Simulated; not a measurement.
bcc Mo was calculated with rVV10 (plane waves, PAW).

Numerical settings: plane-wave cutoff 520 eV, 24×24×24 k mesh, Fermi–Dirac smearing 0.05 eV, no spin polarisation, scalar-relativistic PAW data made under PBE.

Equation-of-state points:

```json
[
 {"V (Å³/atom)": "15.164", "E − E_lowest (meV/atom)": "51.08", "P (GPa)": "17.84"},
 {"V (Å³/atom)": "15.486", "E − E_lowest (meV/atom)": "21.90", "P (GPa)": "11.26"},
 {"V (Å³/atom)": "15.809", "E − E_lowest (meV/atom)": "5.29", "P (GPa)": "5.34"},
 {"V (Å³/atom)": "16.132", "E − E_lowest (meV/atom)": "0.00", "P (GPa)": "0.01"},
 {"V (Å³/atom)": "16.454", "E − E_lowest (meV/atom)": "4.90", "P (GPa)": "-4.79"},
 {"V (Å³/atom)": "16.777", "E − E_lowest (meV/atom)": "18.97", "P (GPa)": "-9.11"},
 {"V (Å³/atom)": "17.100", "E − E_lowest (meV/atom)": "41.31", "P (GPa)": "-13.00"}
]
```

**Question.** Estimate the bulk modulus from the pressures at 15.809 and 16.454 Å³/atom, and compare it with a fit to all energies.

**Answer.** B = −V dP/dV. Between V = 15.809 and 16.454 Å³/atom, dP/dV = (-4.79 − (5.34))/(16.454 − 15.809) = -15.7 GPa per Å³/atom; at the midpoint 16.131 Å³/atom this gives B ≈ 253 GPa. The third-order Birch–Murnaghan fit gives V0 = 16.132 Å³/atom, B0 = 253 GPa, B′ = 4.2, which lies within 1 % of that estimate.

Measured, for comparison: bulk modulus 265 GPa (zero-point energy and finite temperature contributions removed, sources range from 265 to 278; as tabulated in doi:10.1021/acs.jctc.3c00612); equilibrium volume per atom 15.49 Å³/atom (static lattice: zero-point anharmonic expansion removed; as tabulated in Mejia-Rodriguez and Trickey (2018), arXiv:1807.09216). Computed less measured: bulk modulus -4.5 % (-4.5 % to -9 % over the range), equilibrium volume per atom +4.1 %.

Computed values are for the static lattice.

Cost on a shared machine: about 80 core-seconds (a rough figure).
